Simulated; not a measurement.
# BH₃Cl (doublet): inputs that go wrong at distance B1–H4 along a hydrogen transfer = 1.721 Å

2 inputs are run for BH₃Cl (doublet) as typed; the log has to tell whether the result can be used and what must change.

Program: an electronic-structure code, Gaussian basis. Level of theory: the settings change from run to run. These are calculated values, not measurements.

**1. The system**

The geometry derives from fragments relaxed apart (PBE0/def2-TZVP) and kept rigid, so it is no stationary point. A hydrogen atom is moved between rigid fragments.

5 atoms, charge 0, spin multiplicity 2.

Atoms are counted from 1 here; the program's logs count them from 0.

Bond lengths: B1–H2 1.193 Å, B1–H3 1.193 Å, H4–Cl5 1.561 Å. Angles: H2–B1–H3 120.0°.

**2. Attempt 1**

Input file in.yaml:

```yaml
crystal:
  periodic: [false, false, false]
  atoms:
    - {symbol: B, position_ang: [-2.371549, 0.000000, 0.000000]}
    - {symbol: H, position_ang: [-2.968282, 1.033571, 0.000000]}
    - {symbol: H, position_ang: [-2.968282, -1.033571, 0.000000]}
    - {symbol: H, position_ang: [-0.650549, 0.000000, 0.000000]}
    - {symbol: Cl, position_ang: [0.910451, 0.000000, 0.000000]}
basis:
  gaussian: {orbitals: cc-pVDZ}
magnetization: {spin_polarized: false, initial_magnetization: 1}
hamiltonian: {xc: pbe0}
correlation: {method: fic_mrcisd_q, electrons: all, active_space: {window: {electrons: 3, orbitals: 3}}}
```

Command:

```
$ dft run in.yaml --threads 1 --pin off --events-out ev --progress --plain --max-ram 2393MiB
```

What it wrote:

```text
Error: invalid value for `correlation.active_space`: it starts from restricted Hartree–Fock orbitals; set hamiltonian.xc: hf without magnetization.spin_polarized
```

Run time: 0.03 s. Hardware: 1 thread of Arm Neoverse V2, shared host.

**Diagnosis.** The run was refused. An active space is asked on a functional's orbitals. Cure: start from Hartree-Fock.

**3. Attempt 2**

Input file in.yaml:

```yaml
crystal:
  periodic: [false, false, false]
  atoms:
    - {symbol: B, position_ang: [-2.371549, 0.000000, 0.000000]}
    - {symbol: H, position_ang: [-2.968282, 1.033571, 0.000000]}
    - {symbol: H, position_ang: [-2.968282, -1.033571, 0.000000]}
    - {symbol: H, position_ang: [-0.650549, 0.000000, 0.000000]}
    - {symbol: Cl, position_ang: [0.910451, 0.000000, 0.000000]}
basis:
  gaussian: {orbitals: STO-3G}
magnetization: {spin_polarized: false, initial_magnetization: 1}
correlation: {method: fic_mrcisd_q, electrons: outside_noble_gas, active_space: {window: {electrons: 3, orbitals: 3}, states: [{multiplicity: 2, irrep: E1u, weights: [1]}]}}
```

Launched as before.

What it wrote:

```text
Functional definition: HF
  name "HF"
  cite "Fock, Z. Phys. 61, 126 (1930) doi:10.1007/BF01340294"
  parent pbe
  exchange = exact_x
  correlation = 0
the irreps are read with x along [-0.000, 0.000, 1.000], y along [0.000, -1.000, 0.000] and z along [1.000, 0.000, 0.000] of the geometry given
264 factors; integrals over basis functions are off by at most 2.8e-8 eV
mean field evaluation 1: about -13073.7690 eV, gradient 1.5e1 eV
mean field evaluation 2: about -13073.7866 eV, gradient 1.5e1 eV
mean field evaluation 4: about -13075.9526 eV, gradient 1.3e0 eV
mean field evaluation 8: about -13075.9814 eV, gradient 4.0e-3 eV
mean field evaluation 16: about -13073.1728 eV, gradient 1.7e-2 eV
mean field evaluation 32: about -13074.2798 eV, gradient 3.0e0 eV
mean field -13075.98138017 eV, -480.5334525027 hartree, gradient 5.9e-7 eV, S^2 0.750000; 6 other end points of the search recorded, 0 dependent functions left out
reference -13075.98138017 eV, -480.5334525027 hartree; 13, 12 occupied and 4, 5 virtual orbitals, 264 factors
Error: the irrep E1u is not accepted for these orbitals, which take A1, B1, B2, A2, or 1 to 4
```

Run time: 0.12 s. Hardware: 1 thread of Arm Neoverse V2, shared host.

**Diagnosis.** The run stopped with an error. The symmetry label isn't in the molecule's group. Fix: name an irrep that the log lists.

**4. Summary**

```
attempt                  level                ended                                                cause    time
      1  MRCISD+Q(3,3)/cc-pVDZ              refused  an active space is asked on a functional's orbitals  0.03 s
      2   MRCISD+Q(3,3)/STO-3G  stopped by an error     the symmetry label isn't in the molecule's group  0.12 s
```

1 refused, 1 stopped by an error.
